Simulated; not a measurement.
# B2 (singlet): the correlation ladder at distance B1–B2 = 1.641 Å, cc-pVTZ

How much of the correlation energy of B2 (singlet) does each wave-function method recover here?

The runs use an electronic-structure code, Gaussian basis; cc-pVTZ, core rule «outside noble gas», up to 2 orbitals frozen.

To be run: UHF; CCSD(T) on RHF; CCSD(T) on UHF; BCCD(T) on RHF; CISD; CCSDT(Q) on RHF; CCSDTQ on RHF; CASSCF and MRCISD+Q, 2 electrons in 2 orbitals; CASSCF and NEVPT2, 2 electrons in 2 orbitals; CASSCF and MRCISD+Q, 6 electrons in 8 orbitals; CASSCF and NEVPT2, 6 electrons in 8 orbitals; Full CI; Full CI in the symmetry of the determinant.

2 further runs of the same task are left out: 2 for a known fault of the program.

## (1) The geometry

The geometry derives from a PBE0/def2-TZVP stationary point (not a proven minimum). One bond is set to the value named and the two fragments are kept rigid.

2 atoms, charge 0, spin multiplicity 1.

Atoms are counted from 1 here; the program's logs count them from 0.

Bond lengths: B1–B2 1.641 Å.

In the tables R marks a restricted determinant and U an unrestricted one; 'pair' is the active space of 2 electrons in 2 orbitals; 'valence' is the active space of 6 electrons in 8 orbitals; energies count from the table's Hartree-Fock row.

## (2) UHF

File in.yaml:

```yaml
crystal:
  periodic: [false, false, false]
  atoms:
    - {symbol: B, position_ang: [0.000000, 0.000000, 0.000000]}
    - {symbol: B, position_ang: [0.000000, 0.000000, 1.640578]}
basis:
  gaussian: {orbitals: cc-pVTZ}
magnetization: {spin_polarized: true, initial_magnetization: 0}
hamiltonian: {xc: hf}
output: {orbitals: {seedname: orbitals}}
```

On the command line:

```sh
$ dft run in.yaml --threads 1 --pin off --events-out ev --progress --plain --max-ram 4096MiB --backend cpu
```

The program printed:

```text
Functional definition: HF
  name "HF"
  cite "Fock, Z. Phys. 61, 126 (1930) doi:10.1007/BF01340294"
  parent pbe
  exchange = exact_x
  correlation = 0
506 factors; their error is unknown
mean field evaluation 1: about -1334.2650 eV, gradient 4.3e0 eV
mean field evaluation 2: about -1334.4924 eV, gradient 1.5e0 eV
mean field evaluation 4: about -1334.5258 eV, gradient 7.0e-2 eV
mean field evaluation 8: about -1334.5405 eV, gradient 2.0e-5 eV
mean field evaluation 16: about -1334.7091 eV, gradient 1.1e0 eV
mean field evaluation 32: about -1336.8069 eV, gradient 3.9e-1 eV
mean field evaluation 64: about -1336.6612 eV, gradient 1.4e0 eV
mean field evaluation 96: about -1335.8735 eV, gradient 6.7e-1 eV
mean field evaluation 128: about -1336.2918 eV, gradient 6.5e-1 eV
mean field evaluation 160: about -1336.6140 eV, gradient 1.4e0 eV
mean field evaluation 192: about -1334.5405 eV, gradient 3.0e-5 eV
mean field -1337.16661386 eV, -49.1399666954 hartree, gradient 4.1e-5 eV, S^2 1.918568; 11 other end points of the search recorded, 0 dependent functions left out
reference -1337.16661386 eV, -49.1399666954 hartree; 5, 5 occupied and 55, 55 virtual orbitals, 506 factors
Total energy: -1337.16661386 eV, -49.1399666954 hartree
```

Wall time 1.1 s (1 thread of AMD EPYC 7R13, shared host).

From the report: ⟨S²⟩ of the determinant 1.919 (pure singlet: 0.00). The determinant is far from a pure spin state, so its energy mixes those of several spin states (harmless only where they are near-degenerate, as at dissociation).

The unrestricted solution breaks the spin symmetry, so the restricted determinant is unstable here.

## (3) CCSD(T) on RHF

File in.yaml:

```yaml
crystal:
  periodic: [false, false, false]
  atoms:
    - {symbol: B, position_ang: [0.000000, 0.000000, 0.000000]}
    - {symbol: B, position_ang: [0.000000, 0.000000, 1.640578]}
basis:
  gaussian: {orbitals: cc-pVTZ}
magnetization: {spin_polarized: false}
correlation: {method: ccsd_t, electrons: outside_noble_gas}
```

The command is unchanged.

The program printed (excerpt; [...] marks lines left out):

```text
Functional definition: HF
  name "HF"
  cite "Fock, Z. Phys. 61, 126 (1930) doi:10.1007/BF01340294"
  parent pbe
[...]
362 factors; integrals over basis functions are off by at most 8.1e-4 eV
[...]
mean field -1335.16247390 eV, -49.0663159103 hartree, gradient 3.0e-6 eV, S^2 0.000000; 11 other end points of the search recorded, 0 dependent functions left out; unrestricted orbitals would lower it
determinant -1335.16247390 eV, -49.0663159103 hartree, with singles and doubles -1339.75773588 eV, -49.2351886733 hartree
determinant -1335.15952613 eV, -49.0662075816 hartree, with singles and doubles -1339.71630154 eV, -49.2336659892 hartree
determinant -1334.54050866 eV, -49.0434591092 hartree, with singles and doubles -1340.36088608 eV, -49.2573540342 hartree
unrestricted determinant -1336.82370277 eV, -49.1273649453 hartree, S^2 1.4611
2 core orbitals not correlated: weight in the atoms' cores, before any rotation towards them, 1.000 or more for the frozen orbitals, at most 0.000 for the correlated occupied ones
reference -1334.54050866 eV, -49.0434591092 hartree; 3, 3 occupied and 55, 55 virtual orbitals, 362 factors
second order -4.80545339 eV of doubles, -0.00000000 eV of singles
cycle   1  -5.64460978 eV  change   -1.4e-1 eV  update   2.8e-2
[...]
cycle  14  -5.68290105 eV  change   -1.7e-6 eV  update   1.2e-6
perturbative correction -0.48765445 eV, -0.0179209706 hartree
Total energy: -1340.71106416 eV, -49.2702228414 hartree
```

Run time: 0.99 s. Hardware: 1 thread of AMD EPYC 7R13, shared host.

From the report: correlation -6.1706 eV; T1 0.041; largest double amplitude 0.27.

## (4) CCSD(T) on UHF

Changes to in.yaml since step 3:

```diff
@@ -7,3 +7,3 @@
   gaussian: {orbitals: cc-pVTZ}
-magnetization: {spin_polarized: false}
+magnetization: {spin_polarized: true, initial_magnetization: 0}
 correlation: {method: ccsd_t, electrons: outside_noble_gas}
```

Launched as before.

The program printed (excerpt; [...] marks lines left out):

```text
Functional definition: HF
  name "HF"
  cite "Fock, Z. Phys. 61, 126 (1930) doi:10.1007/BF01340294"
  parent pbe
[...]
362 factors; integrals over basis functions are off by at most 8.1e-4 eV
[...]
mean field -1337.16662129 eV, -49.1399669685 hartree, gradient 2.6e-6 eV, S^2 1.918568; 26 other end points of the search recorded, 0 dependent functions left out
determinant -1337.16662129 eV, -49.1399669685 hartree, with singles and doubles -1340.63126766 eV, -49.2672903739 hartree
determinant -1336.82370279 eV, -49.1273649459 hartree, with singles and doubles -1340.45945080 eV, -49.2609762208 hartree
determinant -1336.80872102 eV, -49.1268143762 hartree, with singles and doubles -1340.50406070 eV, -49.2626156046 hartree
determinant -1336.49361137 eV, -49.1152343101 hartree, with singles and doubles -1340.06474921 eV, -49.2464712050 hartree
[...]
determinant -1335.55838196 eV, -49.0808652630 hartree, with singles and doubles -1340.80205390 eV, -49.2735666527 hartree
determinant -1334.57321095 eV, -49.0446608962 hartree, with singles and doubles -1340.36649367 eV, -49.2575601093 hartree
determinant -1334.54050866 eV, -49.0434591092 hartree, with singles and doubles -1340.37703503 eV, -49.2579474973 hartree
2 core orbitals not correlated: weight in the atoms' cores, before any rotation towards them, 1.000 or more for the frozen orbitals, at most 0.000 for the correlated occupied ones
reference -1337.16662129 eV, -49.1399669685 hartree; 3, 3 occupied and 55, 55 virtual orbitals, 362 factors
second order -2.49529035 eV of doubles, -0.00000000 eV of singles
cycle   1  -3.50833469 eV  change   -2.7e-7 eV  update   3.9e-6
[...]
cycle   5  -3.50834148 eV  change   -3.0e-6 eV  update   1.4e-6
perturbative correction -0.30342347 eV, -0.0111506069 hartree
WARN: the results are in doubt because among natural orbitals full CI differs from the method by +0.384 eV
Total energy: -1340.97838625 eV, -49.2800467468 hartree
In doubt: among natural orbitals full CI differs from the method by +0.384 eV
```

Wall time 12 s (1 thread of AMD EPYC 7R13, shared host).

From the report: ⟨S²⟩ of the determinant 1.919 (pure singlet: 0.00); correlation -3.8118 eV; T1 0.093; largest double amplitude 0.13. The determinant is far from a pure spin state, so its energy mixes those of several spin states (harmless only where they are near-degenerate, as at dissociation). The program marks this result as in doubt; its last lines say why.

## (5) BCCD(T) on RHF

File in.yaml:

```yaml
crystal:
  periodic: [false, false, false]
  atoms:
    - {symbol: B, position_ang: [0.000000, 0.000000, 0.000000]}
    - {symbol: B, position_ang: [0.000000, 0.000000, 1.640578]}
basis:
  gaussian: {orbitals: cc-pVTZ}
magnetization: {spin_polarized: false}
correlation: {method: bccd_t, electrons: outside_noble_gas}
```

Launched as before.

The program printed (excerpt; [...] marks lines left out):

```text
Functional definition: HF
  name "HF"
  cite "Fock, Z. Phys. 61, 126 (1930) doi:10.1007/BF01340294"
  parent pbe
[...]
362 factors; integrals over basis functions are off by at most 8.1e-4 eV
[...]
mean field -1335.16247390 eV, -49.0663159103 hartree, gradient 3.0e-6 eV, S^2 0.000000; 11 other end points of the search recorded, 0 dependent functions left out; unrestricted orbitals would lower it
determinant -1335.16247390 eV, -49.0663159103 hartree, with singles and doubles -1339.75773588 eV, -49.2351886733 hartree
determinant -1335.15952613 eV, -49.0662075816 hartree, with singles and doubles -1339.71630154 eV, -49.2336659892 hartree
determinant -1334.54050866 eV, -49.0434591092 hartree, with singles and doubles -1340.36088608 eV, -49.2573540342 hartree
unrestricted determinant -1336.82370277 eV, -49.1273649453 hartree, S^2 1.4611
2 core orbitals not correlated: weight in the atoms' cores, before any rotation towards them, 1.000 or more for the frozen orbitals, at most 0.000 for the correlated occupied ones
reference -1334.54050866 eV, -49.0434591092 hartree; 3, 3 occupied and 55, 55 virtual orbitals, 362 factors
second order -4.80545339 eV of doubles, -0.00000000 eV of singles
cycle   1  -5.56405514 eV  change   -6.1e-2 eV  update   3.6e-2
[...]
cycle  13  -5.62423031 eV  change   -9.5e-7 eV  update   6.4e-6
perturbative correction -0.54305171 eV, -0.0199567824 hartree
Total energy: -1340.70779068 eV, -49.2701025433 hartree
```

It took 1.5 s on 1 thread of AMD EPYC 7R13, shared host.

From the report: correlation -6.1673 eV; largest double amplitude 0.27.

## (6) CISD

File in.yaml:

```yaml
crystal:
  periodic: [false, false, false]
  atoms:
    - {symbol: B, position_ang: [0.000000, 0.000000, 0.000000]}
    - {symbol: B, position_ang: [0.000000, 0.000000, 1.640578]}
basis:
  gaussian: {orbitals: cc-pVTZ}
correlation: {active_space: {ras: {orbitals: [3, 0, 55], electrons: 6, max_holes: 2, max_particles: 2}, fixed_orbitals: true}}
```

The command is unchanged.

The program printed:

```text
Functional definition: HF
  name "HF"
  cite "Fock, Z. Phys. 61, 126 (1930) doi:10.1007/BF01340294"
  parent pbe
  exchange = exact_x
  correlation = 0
362 factors; integrals over basis functions are off by at most 8.1e-4 eV
mean field evaluation 1: about -1334.2789 eV, gradient 6.0e0 eV
mean field evaluation 2: about -1334.2790 eV, gradient 6.0e0 eV
mean field evaluation 4: about -1334.5381 eV, gradient 5.3e-1 eV
mean field evaluation 8: about -1334.5405 eV, gradient 1.5e-4 eV
mean field evaluation 16: about -1335.1585 eV, gradient 2.1e-1 eV
mean field evaluation 32: about -1334.5405 eV, gradient 9.5e-4 eV
mean field evaluation 64: about -1335.1592 eV, gradient 8.6e-1 eV
mean field evaluation 96: about -1334.5405 eV, gradient 8.3e-5 eV
mean field -1335.16247390 eV, -49.0663159103 hartree, gradient 3.0e-6 eV, S^2 0.000000; 10 other end points of the search recorded, 0 dependent functions left out
reference -1335.16247390 eV, -49.0663159103 hartree; 5, 5 occupied and 55, 55 virtual orbitals, 362 factors
state -1339.28560997 eV, -49.2178383660 hartree
Total energy: -1339.28560997 eV, -49.2178383660 hartree
```

Wall time 1.5 s (1 thread of AMD EPYC 7R13, shared host).

From the report: 9,800 determinants.

## (7) CCSDT(Q) on RHF

File in.yaml:

```yaml
crystal:
  periodic: [false, false, false]
  atoms:
    - {symbol: B, position_ang: [0.000000, 0.000000, 0.000000]}
    - {symbol: B, position_ang: [0.000000, 0.000000, 1.640578]}
basis:
  gaussian: {orbitals: cc-pVTZ}
magnetization: {spin_polarized: false}
correlation: {method: ccsdt_q, electrons: outside_noble_gas}
```

The command is unchanged.

The program printed (excerpt; [...] marks lines left out):

```text
Functional definition: HF
  name "HF"
  cite "Fock, Z. Phys. 61, 126 (1930) doi:10.1007/BF01340294"
  parent pbe
[...]
696 factors; integrals over basis functions are off by at most 2.0e-7 eV
[...]
mean field -1335.16247312 eV, -49.0663158815 hartree, gradient 3.1e-6 eV, S^2 0.000000; 11 other end points of the search recorded, 0 dependent functions left out; unrestricted orbitals would lower it
determinant -1335.16247312 eV, -49.0663158815 hartree, with singles and doubles -1339.75775831 eV, -49.2351894974 hartree
determinant -1335.15952514 eV, -49.0662075453 hartree, with singles and doubles -1339.71632415 eV, -49.2336668201 hartree
determinant -1334.54051145 eV, -49.0434592117 hartree, with singles and doubles -1340.36090470 eV, -49.2573547183 hartree
[...]
unrestricted determinant -1336.82370789 eV, -49.1273651335 hartree, S^2 1.4611
2 core orbitals not correlated: weight in the atoms' cores, before any rotation towards them, 1.000 or more for the frozen orbitals, at most 0.000 for the correlated occupied ones
reference -1334.54051145 eV, -49.0434592117 hartree; 3, 3 occupied and 55, 55 virtual orbitals, 696 factors
second order -4.80547546 eV of doubles, -0.00000000 eV of singles
cycle   1  -5.07033603 eV  change   -2.6e-1 eV  update   1.4e-1
[...]
cycle  27  -6.22142456 eV  change    6.0e-7 eV  update   4.4e-7
perturbative correction -0.10613679 eV, -0.0039004552 hartree
Total energy: -1340.86807281 eV, -49.2759928026 hartree
```

Run time: 10 s. Hardware: 1 thread of AMD EPYC 7R13, shared host; peak memory 0.28 GiB.

From the report: correlation -6.3276 eV; T1 0.041; largest double amplitude 0.39.

## (8) CCSDTQ on RHF

Changes to in.yaml since step 7:

```diff
@@ -8,2 +8,2 @@
 magnetization: {spin_polarized: false}
-correlation: {method: ccsdt_q, electrons: outside_noble_gas}
+correlation: {method: ccsdtq, electrons: outside_noble_gas}
```

On the command line:

```sh
$ dft run in.yaml --threads 2 --pin off --events-out ev --progress --plain --max-ram 24576MiB --backend cuda --devices 0, --max-vram 18GiB
```

The program printed (excerpt; [...] marks lines left out):

```text
Functional definition: HF
  name "HF"
  cite "Fock, Z. Phys. 61, 126 (1930) doi:10.1007/BF01340294"
  parent pbe
[...]
696 factors; integrals over basis functions are off by at most 2.0e-7 eV
[...]
mean field -1335.16247312 eV, -49.0663158815 hartree, gradient 2.6e-6 eV, S^2 0.000000; 11 other end points of the search recorded, 0 dependent functions left out; unrestricted orbitals would lower it
[...]
determinant -1335.16247312 eV, -49.0663158815 hartree, with singles and doubles -1339.75775870 eV, -49.2351895118 hartree
determinant -1335.15952514 eV, -49.0662075453 hartree, with singles and doubles -1339.71632159 eV, -49.2336667261 hartree
determinant -1334.54051145 eV, -49.0434592117 hartree, with singles and doubles -1340.36090621 eV, -49.2573547740 hartree
unrestricted determinant -1336.82370791 eV, -49.1273651342 hartree, S^2 1.4610
2 core orbitals not correlated: weight in the atoms' cores, before any rotation towards them, 1.000 or more for the frozen orbitals, at most 0.000 for the correlated occupied ones
reference -1334.54051145 eV, -49.0434592117 hartree; 3, 3 occupied and 55, 55 virtual orbitals, 696 factors
second order -4.80547546 eV of doubles, -0.00000000 eV of singles
cycle   1  -5.07033921 eV  change   -2.6e-1 eV  update   1.4e-1
[...]
cycle  37  -6.37786166 eV  change   -6.9e-7 eV  update   2.9e-7
WARN: these amplitudes may be one of several solutions (largest doubles amplitude 0.92, level shift 0.00 eV)
Total energy: -1340.91837311 eV, -49.2778413048 hartree
```

Wall time 28 s (1 × H100 (card shared with other runs) with 2 threads of AMD EPYC 7R13, shared host); peak host memory 0.82 GiB.

From the report: correlation -6.3779 eV; T1 0.041; largest double amplitude 0.92. The report flags that the cluster equations may have other roots.

## (9) CASSCF and MRCISD+Q, 2 electrons in 2 orbitals

Changes to in.yaml since step 8:

```diff
@@ -7,3 +7,2 @@
   gaussian: {orbitals: cc-pVTZ}
-magnetization: {spin_polarized: false}
-correlation: {method: ccsdtq, electrons: outside_noble_gas}
+correlation: {method: fic_mrcisd_q, electrons: outside_noble_gas, active_space: {window: {electrons: 2, orbitals: 2}}}
```

Launched as before.

The program printed (excerpt; [...] marks lines left out):

```text
Functional definition: HF
  name "HF"
  cite "Fock, Z. Phys. 61, 126 (1930) doi:10.1007/BF01340294"
  parent pbe
[...]
362 factors; integrals over basis functions are off by at most 8.1e-4 eV
[...]
mean field -1335.16247390 eV, -49.0663159103 hartree, gradient 1.3e-6 eV, S^2 0.000000; 10 other end points of the search recorded, 0 dependent functions left out; unrestricted orbitals would lower it
reference -1335.15952613 eV, -49.0662075816 hartree; 5, 5 occupied and 55, 55 virtual orbitals, 362 factors
state -1335.81029009 eV, -49.0901227162 hartree
contracted CI cycle   1: correlation 0.00000000 eV, 0.0000000000 hartree, residual 1.39e1 eV
contracted CI cycle   2: correlation -3.29411632 eV, -0.1210565420 hartree, residual 3.23e0 eV
contracted CI cycle   3: correlation -3.51921626 eV, -0.1293288120 hartree, residual 1.31e0 eV
contracted CI cycle   4: correlation -3.56194282 eV, -0.1308989844 hartree, residual 6.40e-1 eV
[...]
contracted CI cycle   7: correlation -4.17009838 eV, -0.1532482888 hartree, residual 2.79e-2 eV
contracted CI cycle   8: correlation -4.17011595 eV, -0.1532489346 hartree, residual 1.07e-2 eV
contracted CI cycle   9: correlation -4.17011867 eV, -0.1532490343 hartree, residual 4.23e-3 eV
contracted CI cycle  10: correlation -4.17011909 eV, -0.1532490501 hartree, residual 1.69e-3 eV
contracted CI cycle  11: correlation -4.17011915 eV, -0.1532490523 hartree, residual 5.68e-4 eV
state -1335.54122365 eV, -49.0802347067 hartree; corrected -1340.23291152 eV, -49.2526510557 hartree
state -1335.54122365 eV, -49.0802347067 hartree; corrected -1340.23291152 eV, -49.2526510557 hartree
the orbitals are reached from a further start. From the first start the search ends at -1335.50719582 eV, -49.0789842071 hartree
WARN: the results are in doubt because another end's mean lies 0.269 eV lower, and its corrected mean 0.329 eV higher
Total energy: -1340.23291152 eV, -49.2526510557 hartree
In doubt: another end's mean lies 0.269 eV lower, and its corrected mean 0.329 eV higher
```

Wall time 21 s (1 × H100 (card shared with other runs) with 2 threads of AMD EPYC 7R13, shared host); peak host memory 0.8 GiB.

From the report: 2 determinants; active occupations 1.00, 1.00. The program marks this result as in doubt; its last lines say why.

## (10) CASSCF and NEVPT2, 2 electrons in 2 orbitals

File in.yaml:

```yaml
crystal:
  periodic: [false, false, false]
  atoms:
    - {symbol: B, position_ang: [0.000000, 0.000000, 0.000000]}
    - {symbol: B, position_ang: [0.000000, 0.000000, 1.640578]}
basis:
  gaussian: {orbitals: cc-pVTZ}
correlation: {method: sc_nevpt2, electrons: outside_noble_gas, active_space: {window: {electrons: 2, orbitals: 2}}}
```

On the command line:

```sh
$ dft run in.yaml --threads 1 --pin off --events-out ev --progress --plain --max-ram 4096MiB --backend cpu
```

The program printed (excerpt; [...] marks lines left out):

```text
Functional definition: HF
  name "HF"
  cite "Fock, Z. Phys. 61, 126 (1930) doi:10.1007/BF01340294"
  parent pbe
[...]
362 factors; integrals over basis functions are off by at most 8.1e-4 eV
[...]
mean field -1335.16247390 eV, -49.0663159103 hartree, gradient 3.0e-6 eV, S^2 0.000000; 10 other end points of the search recorded, 0 dependent functions left out; unrestricted orbitals would lower it
reference -1335.15952613 eV, -49.0662075816 hartree; 5, 5 occupied and 55, 55 virtual orbitals, 362 factors
state -1335.81029009 eV, -49.0901227162 hartree
state -1335.81029009 eV, -49.0901227162 hartree; corrected -1338.48400753 eV, -49.1883800197 hartree
state -1335.50723383 eV, -49.0789856039 hartree
state -1335.50723383 eV, -49.0789856039 hartree; corrected -1338.35778825 eV, -49.1837415466 hartree
state -1335.81029009 eV, -49.0901227162 hartree; corrected -1338.48400753 eV, -49.1883800197 hartree
state -1335.54122365 eV, -49.0802347067 hartree
state -1335.54122365 eV, -49.0802347067 hartree; corrected -1339.25910681 eV, -49.2168643927 hartree
state -1335.54122365 eV, -49.0802347067 hartree; corrected -1339.25910681 eV, -49.2168643927 hartree
the orbitals are reached from a further start. From the first start the search ends at -1335.50719582 eV, -49.0789842071 hartree
WARN: the results are in doubt because another end's mean lies 0.269 eV lower, and its corrected mean 0.775 eV higher
Total energy: -1339.25910681 eV, -49.2168643927 hartree
In doubt: another end's mean lies 0.269 eV lower, and its corrected mean 0.775 eV higher
```

Wall time 2.9 s (1 thread of AMD EPYC 7R13, shared host).

From the report: 2 determinants; active occupations 1.00, 1.00. Mind the lines of doubt at the end of the log.

(Continued in part 2 of 2.)
